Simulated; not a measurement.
# BeMgH (doublet): B3LYP, BHLYP, wB97X-V over a scan of the distance Mg2–H3, cc-pVDZ, part 2 of 3

Gaussian basis; cc-pVDZ, all electrons in the functionals. The steps go on from the part before.

### Step 13. BHLYP, 1.361 Å

in.yaml

```yaml
crystal:
  periodic: [false, false, false]
  atoms:
    - {symbol: Be, position_ang: [0.000000, 0.000000, 2.176809]}
    - {symbol: Mg, position_ang: [0.000000, 0.000000, -0.407905]}
    - {symbol: H, position_ang: [0.000000, 0.000000, -1.768905]}
basis:
  gaussian: {orbitals: cc-pVDZ}
magnetization: {spin_polarized: true, initial_magnetization: 1}
hamiltonian: {xc: {name: BHLYP}}
```

Launch:

```
dft run in.yaml --threads 1 --pin off --events-out ev --progress --plain --max-ram 2393MiB
```

Standard output (excerpt; [...] marks lines left out):

```text
Functional definition: BHLYP
  name "BHLYP"
  cite "Becke, J. Chem. Phys. 98, 1372 (1993) doi:10.1063/1.464304"
  cite "Becke, Phys. Rev. A 38, 3098 (1988) doi:10.1103/PhysRevA.38.3098"
  cite "Lee, Yang & Parr, Phys. Rev. B 37, 785 (1988) doi:10.1103/PhysRevB.37.785"
[...]
336 factors; integrals over basis functions are off by at most 1.4e-3 eV
[...]
mean field -5858.05050995 eV, -215.2793855116 hartree, gradient 2.8e-5 eV, S^2 0.757525; 1 other end points of the search recorded, 0 dependent functions left out
reference -5858.05065373 eV, -215.2793907951 hartree; 9, 8 occupied and 28, 29 virtual orbitals, 336 factors
Total energy: -5858.05065373 eV, -215.2793907951 hartree
```

Run time: 0.94 s. Hardware: 1 thread of AMD EPYC 7B13, shared host.

From the report: ⟨S²⟩ of the determinant 0.758 (pure doublet: 0.75).

### Step 14. BHLYP, 1.581 Å

in.yaml

```yaml
crystal:
  periodic: [false, false, false]
  atoms:
    - {symbol: Be, position_ang: [0.000000, 0.000000, 2.250143]}
    - {symbol: Mg, position_ang: [0.000000, 0.000000, -0.334571]}
    - {symbol: H, position_ang: [0.000000, 0.000000, -1.915571]}
basis:
  gaussian: {orbitals: cc-pVDZ}
magnetization: {spin_polarized: true, initial_magnetization: 1}
hamiltonian: {xc: {name: BHLYP}}
```

Same command.

Standard output (excerpt; [...] marks lines left out):

```text
Functional definition: BHLYP
  name "BHLYP"
  cite "Becke, J. Chem. Phys. 98, 1372 (1993) doi:10.1063/1.464304"
  cite "Becke, Phys. Rev. A 38, 3098 (1988) doi:10.1103/PhysRevA.38.3098"
  cite "Lee, Yang & Parr, Phys. Rev. B 37, 785 (1988) doi:10.1103/PhysRevB.37.785"
[...]
336 factors; integrals over basis functions are off by at most 1.1e-3 eV
[...]
mean field -5858.82707678 eV, -215.3079238161 hartree, gradient 3.2e-5 eV, S^2 0.758515; 1 other end points of the search recorded, 0 dependent functions left out
reference -5858.82722206 eV, -215.3079291549 hartree; 9, 8 occupied and 28, 29 virtual orbitals, 336 factors
Total energy: -5858.82722206 eV, -215.3079291549 hartree
```

Wall time 1 s (1 thread of AMD EPYC 7B13, shared host).

From the report: ⟨S²⟩ of the determinant 0.759 (pure doublet: 0.75).

### Step 15. BHLYP, 1.724 Å

in.yaml

```yaml
crystal:
  periodic: [false, false, false]
  atoms:
    - {symbol: Be, position_ang: [0.000000, 0.000000, 2.297743]}
    - {symbol: Mg, position_ang: [0.000000, 0.000000, -0.286971]}
    - {symbol: H, position_ang: [0.000000, 0.000000, -2.010772]}
basis:
  gaussian: {orbitals: cc-pVDZ}
magnetization: {spin_polarized: true, initial_magnetization: 1}
hamiltonian: {xc: {name: BHLYP}}
```

Launched as before.

Standard output (excerpt; [...] marks lines left out):

```text
Functional definition: BHLYP
  name "BHLYP"
  cite "Becke, J. Chem. Phys. 98, 1372 (1993) doi:10.1063/1.464304"
  cite "Becke, Phys. Rev. A 38, 3098 (1988) doi:10.1103/PhysRevA.38.3098"
  cite "Lee, Yang & Parr, Phys. Rev. B 37, 785 (1988) doi:10.1103/PhysRevB.37.785"
[...]
336 factors; integrals over basis functions are off by at most 9.9e-4 eV
[...]
mean field -5858.91908203 eV, -215.3113049466 hartree, gradient 5.8e-5 eV, S^2 0.759640; 1 other end points of the search recorded, 0 dependent functions left out
reference -5858.91922774 eV, -215.3113103014 hartree; 9, 8 occupied and 28, 29 virtual orbitals, 336 factors
Total energy: -5858.91922774 eV, -215.3113103014 hartree
```

Wall time 0.91 s (1 thread of AMD EPYC 7B13, shared host).

From the report: ⟨S²⟩ of the determinant 0.760 (pure doublet: 0.75).

### Step 16. BHLYP, 1.921 Å

in.yaml

```yaml
crystal:
  periodic: [false, false, false]
  atoms:
    - {symbol: Be, position_ang: [0.000000, 0.000000, 2.363476]}
    - {symbol: Mg, position_ang: [0.000000, 0.000000, -0.221238]}
    - {symbol: H, position_ang: [0.000000, 0.000000, -2.142238]}
basis:
  gaussian: {orbitals: cc-pVDZ}
magnetization: {spin_polarized: true, initial_magnetization: 1}
hamiltonian: {xc: {name: BHLYP}}
```

The command is unchanged.

Standard output (excerpt; [...] marks lines left out):

```text
Functional definition: BHLYP
  name "BHLYP"
  cite "Becke, J. Chem. Phys. 98, 1372 (1993) doi:10.1063/1.464304"
  cite "Becke, Phys. Rev. A 38, 3098 (1988) doi:10.1103/PhysRevA.38.3098"
  cite "Lee, Yang & Parr, Phys. Rev. B 37, 785 (1988) doi:10.1103/PhysRevB.37.785"
[...]
336 factors; integrals over basis functions are off by at most 1.2e-3 eV
[...]
mean field -5858.77169836 eV, -215.3058886968 hartree, gradient 1.2e-5 eV, S^2 0.762488; 1 other end points of the search recorded, 0 dependent functions left out
reference -5858.77184472 eV, -215.3058940752 hartree; 9, 8 occupied and 28, 29 virtual orbitals, 336 factors
Total energy: -5858.77184472 eV, -215.3058940752 hartree
```

It took 1 s on 1 thread of AMD EPYC 7B13, shared host.

From the report: ⟨S²⟩ of the determinant 0.762 (pure doublet: 0.75).

From 1.724 Å: +0.147 eV.

### Step 17. BHLYP, 2.103 Å

in.yaml

```yaml
crystal:
  periodic: [false, false, false]
  atoms:
    - {symbol: Be, position_ang: [0.000000, 0.000000, 2.424143]}
    - {symbol: Mg, position_ang: [0.000000, 0.000000, -0.160571]}
    - {symbol: H, position_ang: [0.000000, 0.000000, -2.263571]}
basis:
  gaussian: {orbitals: cc-pVDZ}
magnetization: {spin_polarized: true, initial_magnetization: 1}
hamiltonian: {xc: {name: BHLYP}}
```

Same command.

Standard output (excerpt; [...] marks lines left out):

```text
Functional definition: BHLYP
  name "BHLYP"
  cite "Becke, J. Chem. Phys. 98, 1372 (1993) doi:10.1063/1.464304"
  cite "Becke, Phys. Rev. A 38, 3098 (1988) doi:10.1103/PhysRevA.38.3098"
  cite "Lee, Yang & Parr, Phys. Rev. B 37, 785 (1988) doi:10.1103/PhysRevB.37.785"
[...]
336 factors; integrals over basis functions are off by at most 1.2e-3 eV
[...]
mean field -5858.48759635 eV, -215.2954481405 hartree, gradient 2.3e-5 eV, S^2 0.768263; 1 other end points of the search recorded, 0 dependent functions left out
reference -5858.48774382 eV, -215.2954535597 hartree; 9, 8 occupied and 28, 29 virtual orbitals, 336 factors
Total energy: -5858.48774382 eV, -215.2954535597 hartree
```

Wall time 1.1 s (1 thread of AMD EPYC 7B13, shared host).

From the report: ⟨S²⟩ of the determinant 0.768 (pure doublet: 0.75).

From 1.724 Å: +0.431 eV.

### Step 18. BHLYP, 2.326 Å

in.yaml

```yaml
crystal:
  periodic: [false, false, false]
  atoms:
    - {symbol: Be, position_ang: [0.000000, 0.000000, 2.498476]}
    - {symbol: Mg, position_ang: [0.000000, 0.000000, -0.086238]}
    - {symbol: H, position_ang: [0.000000, 0.000000, -2.412238]}
basis:
  gaussian: {orbitals: cc-pVDZ}
magnetization: {spin_polarized: true, initial_magnetization: 1}
hamiltonian: {xc: {name: BHLYP}}
```

Launched as before.

Standard output (excerpt; [...] marks lines left out):

```text
Functional definition: BHLYP
  name "BHLYP"
  cite "Becke, J. Chem. Phys. 98, 1372 (1993) doi:10.1063/1.464304"
  cite "Becke, Phys. Rev. A 38, 3098 (1988) doi:10.1103/PhysRevA.38.3098"
  cite "Lee, Yang & Parr, Phys. Rev. B 37, 785 (1988) doi:10.1103/PhysRevB.37.785"
[...]
336 factors; integrals over basis functions are off by at most 1.1e-3 eV
[...]
mean field -5858.06506923 eV, -215.2799205549 hartree, gradient 5.4e-5 eV, S^2 0.788712; 3 other end points of the search recorded, 0 dependent functions left out
reference -5858.06521849 eV, -215.2799260402 hartree; 9, 8 occupied and 28, 29 virtual orbitals, 336 factors
Total energy: -5858.06521849 eV, -215.2799260402 hartree
```

It took 1.2 s on 1 thread of AMD EPYC 7B13, shared host.

From the report: ⟨S²⟩ of the determinant 0.789 (pure doublet: 0.75).

From 1.724 Å: +0.854 eV.

### Step 19. BHLYP, 2.808 Å

in.yaml

```yaml
crystal:
  periodic: [false, false, false]
  atoms:
    - {symbol: Be, position_ang: [0.000000, 0.000000, -2.659143]}
    - {symbol: Mg, position_ang: [0.000000, 0.000000, -0.074429]}
    - {symbol: H, position_ang: [0.000000, 0.000000, 2.733571]}
basis:
  gaussian: {orbitals: cc-pVDZ}
magnetization: {spin_polarized: true, initial_magnetization: 1}
hamiltonian: {xc: {name: BHLYP}}
```

Launched as before.

Standard output (excerpt; [...] marks lines left out):

```text
Functional definition: BHLYP
  name "BHLYP"
  cite "Becke, J. Chem. Phys. 98, 1372 (1993) doi:10.1063/1.464304"
  cite "Becke, Phys. Rev. A 38, 3098 (1988) doi:10.1103/PhysRevA.38.3098"
  cite "Lee, Yang & Parr, Phys. Rev. B 37, 785 (1988) doi:10.1103/PhysRevB.37.785"
[...]
336 factors; integrals over basis functions are off by at most 9.0e-4 eV
[...]
mean field -5857.25951682 eV, -215.2503170501 hartree, gradient 4.6e-5 eV, S^2 0.961998; 3 other end points of the search recorded, 0 dependent functions left out
reference -5857.25966687 eV, -215.2503225644 hartree; 9, 8 occupied and 28, 29 virtual orbitals, 336 factors
Total energy: -5857.25966687 eV, -215.2503225644 hartree
```

Run time: 1.2 s. Hardware: 1 thread of AMD EPYC 7B13, shared host.

From the report: ⟨S²⟩ of the determinant 0.962 (pure doublet: 0.75).

From 1.724 Å: +1.660 eV.

### Step 20. BHLYP, 3.196 Å

in.yaml

```yaml
crystal:
  periodic: [false, false, false]
  atoms:
    - {symbol: Be, position_ang: [0.000000, 0.000000, -2.788476]}
    - {symbol: Mg, position_ang: [0.000000, 0.000000, -0.203762]}
    - {symbol: H, position_ang: [0.000000, 0.000000, 2.992238]}
basis:
  gaussian: {orbitals: cc-pVDZ}
magnetization: {spin_polarized: true, initial_magnetization: 1}
hamiltonian: {xc: {name: BHLYP}}
```

The command is unchanged.

Standard output (excerpt; [...] marks lines left out):

```text
Functional definition: BHLYP
  name "BHLYP"
  cite "Becke, J. Chem. Phys. 98, 1372 (1993) doi:10.1063/1.464304"
  cite "Becke, Phys. Rev. A 38, 3098 (1988) doi:10.1103/PhysRevA.38.3098"
  cite "Lee, Yang & Parr, Phys. Rev. B 37, 785 (1988) doi:10.1103/PhysRevB.37.785"
[...]
336 factors; integrals over basis functions are off by at most 7.9e-4 eV
[...]
mean field -5856.89680163 eV, -215.2369875127 hartree, gradient 1.6e-5 eV, S^2 1.041703; 6 other end points of the search recorded, 0 dependent functions left out
reference -5856.89695244 eV, -215.2369930548 hartree; 9, 8 occupied and 28, 29 virtual orbitals, 336 factors
Total energy: -5856.89695244 eV, -215.2369930548 hartree
```

Run time: 2.8 s. Hardware: 1 thread of AMD EPYC 7B13, shared host.

From the report: ⟨S²⟩ of the determinant 1.042 (pure doublet: 0.75).

From 1.724 Å: +2.022 eV.

### Step 21. BHLYP, 3.813 Å

in.yaml

```yaml
crystal:
  periodic: [false, false, false]
  atoms:
    - {symbol: Be, position_ang: [0.000000, 0.000000, -2.994143]}
    - {symbol: Mg, position_ang: [0.000000, 0.000000, -0.409429]}
    - {symbol: H, position_ang: [0.000000, 0.000000, 3.403571]}
basis:
  gaussian: {orbitals: cc-pVDZ}
magnetization: {spin_polarized: true, initial_magnetization: 1}
hamiltonian: {xc: {name: BHLYP}}
```

Same command.

Standard output (excerpt; [...] marks lines left out):

```text
Functional definition: BHLYP
  name "BHLYP"
  cite "Becke, J. Chem. Phys. 98, 1372 (1993) doi:10.1063/1.464304"
  cite "Becke, Phys. Rev. A 38, 3098 (1988) doi:10.1103/PhysRevA.38.3098"
  cite "Lee, Yang & Parr, Phys. Rev. B 37, 785 (1988) doi:10.1103/PhysRevB.37.785"
[...]
336 factors; integrals over basis functions are off by at most 8.0e-4 eV
[...]
mean field -5856.65191884 eV, -215.2279882360 hartree, gradient 3.6e-5 eV, S^2 1.005820; 5 other end points of the search recorded, 0 dependent functions left out
reference -5856.65207894 eV, -215.2279941198 hartree; 9, 8 occupied and 28, 29 virtual orbitals, 336 factors
Total energy: -5856.65207894 eV, -215.2279941198 hartree
```

Run time: 2.5 s. Hardware: 1 thread of AMD EPYC 7B13, shared host.

From the report: ⟨S²⟩ of the determinant 1.006 (pure doublet: 0.75).

From 1.724 Å: +2.267 eV.

### Step 22. BHLYP, 4.730 Å

in.yaml

```yaml
crystal:
  periodic: [false, false, false]
  atoms:
    - {symbol: Be, position_ang: [0.000000, 0.000000, -3.299809]}
    - {symbol: Mg, position_ang: [0.000000, 0.000000, -0.715095]}
    - {symbol: H, position_ang: [0.000000, 0.000000, 4.014905]}
basis:
  gaussian: {orbitals: cc-pVDZ}
magnetization: {spin_polarized: true, initial_magnetization: 1}
hamiltonian: {xc: {name: BHLYP}}
```

Launched as before.

Standard output (excerpt; [...] marks lines left out):

```text
Functional definition: BHLYP
  name "BHLYP"
  cite "Becke, J. Chem. Phys. 98, 1372 (1993) doi:10.1063/1.464304"
  cite "Becke, Phys. Rev. A 38, 3098 (1988) doi:10.1103/PhysRevA.38.3098"
  cite "Lee, Yang & Parr, Phys. Rev. B 37, 785 (1988) doi:10.1103/PhysRevB.37.785"
[...]
336 factors; integrals over basis functions are off by at most 8.0e-4 eV
[...]
mean field -5856.57131572 eV, -215.2250261263 hartree, gradient 5.6e-6 eV, S^2 0.905793; 3 other end points of the search recorded, 0 dependent functions left out
reference -5856.57148200 eV, -215.2250322369 hartree; 9, 8 occupied and 28, 29 virtual orbitals, 336 factors
Total energy: -5856.57148200 eV, -215.2250322369 hartree
```

Run time: 1.9 s. Hardware: 1 thread of AMD EPYC 7B13, shared host.

From the report: ⟨S²⟩ of the determinant 0.906 (pure doublet: 0.75).

From 1.724 Å: +2.348 eV.

### Step 23. BHLYP, 5.807 Å

in.yaml

```yaml
crystal:
  periodic: [false, false, false]
  atoms:
    - {symbol: Be, position_ang: [0.000000, 0.000000, -3.658809]}
    - {symbol: Mg, position_ang: [0.000000, 0.000000, -1.074095]}
    - {symbol: H, position_ang: [0.000000, 0.000000, 4.732905]}
basis:
  gaussian: {orbitals: cc-pVDZ}
magnetization: {spin_polarized: true, initial_magnetization: 1}
hamiltonian: {xc: {name: BHLYP}}
```

Launched as before.

Standard output (excerpt; [...] marks lines left out):

```text
Functional definition: BHLYP
  name "BHLYP"
  cite "Becke, J. Chem. Phys. 98, 1372 (1993) doi:10.1063/1.464304"
  cite "Becke, Phys. Rev. A 38, 3098 (1988) doi:10.1103/PhysRevA.38.3098"
  cite "Lee, Yang & Parr, Phys. Rev. B 37, 785 (1988) doi:10.1103/PhysRevB.37.785"
[...]
336 factors; integrals over basis functions are off by at most 8.0e-4 eV
[...]
mean field -5856.56045177 eV, -215.2246268832 hartree, gradient 6.4e-6 eV, S^2 0.870637; 3 other end points of the search recorded, 0 dependent functions left out
reference -5856.56063740 eV, -215.2246337050 hartree; 9, 8 occupied and 28, 29 virtual orbitals, 336 factors
Total energy: -5856.56063740 eV, -215.2246337050 hartree
```

It took 2.4 s on 1 thread of AMD EPYC 7B13, shared host.

From the report: ⟨S²⟩ of the determinant 0.871 (pure doublet: 0.75).

From 1.724 Å: +2.359 eV.

### Step 24. wB97X-V, 1.361 Å

in.yaml

```yaml
crystal:
  periodic: [false, false, false]
  atoms:
    - {symbol: Be, position_ang: [0.000000, 0.000000, 2.176809]}
    - {symbol: Mg, position_ang: [0.000000, 0.000000, -0.407905]}
    - {symbol: H, position_ang: [0.000000, 0.000000, -1.768905]}
basis:
  gaussian: {orbitals: cc-pVDZ}
magnetization: {spin_polarized: true, initial_magnetization: 1}
hamiltonian: {xc: {name: wB97X-V}}
```

The command is unchanged.

Standard output (excerpt; [...] marks lines left out):

```text
Functional definition: wB97X-V
  name "wB97X-V"
  cite "Mardirossian & Head-Gordon, Phys. Chem. Chem. Phys. 16, 9904 (2014) doi:10.1039/C3CP54374A"
  cite "Becke, J. Chem. Phys. 107, 8554 (1997) doi:10.1063/1.475007"
  cite "Vydrov & Van Voorhis, J. Chem. Phys. 133, 244103 (2010) doi:10.1063/1.3521275"
[...]
      + integral(e_c_pw_opposite_spin*poly(b97_u_opposite, cos0, cos1)) + vv10(b, c)
336 factors; integrals over basis functions are off by at most 1.4e-3 eV
142 factors; integrals over basis functions are off by at most 6.3e-5 eV
[...]
mean field -5856.96869502 eV, -215.2396295460 hartree, gradient 2.6e-5 eV, S^2 0.755284; 1 other end points of the search recorded, 0 dependent functions left out
reference -5856.96869406 eV, -215.2396295106 hartree; 9, 8 occupied and 28, 29 virtual orbitals, 336 factors
Total energy: -5856.96869406 eV, -215.2396295106 hartree
```

Wall time 4.5 s (1 thread of AMD EPYC 7B13, shared host).

From the report: ⟨S²⟩ of the determinant 0.755 (pure doublet: 0.75).

[end of part 2 of 3]
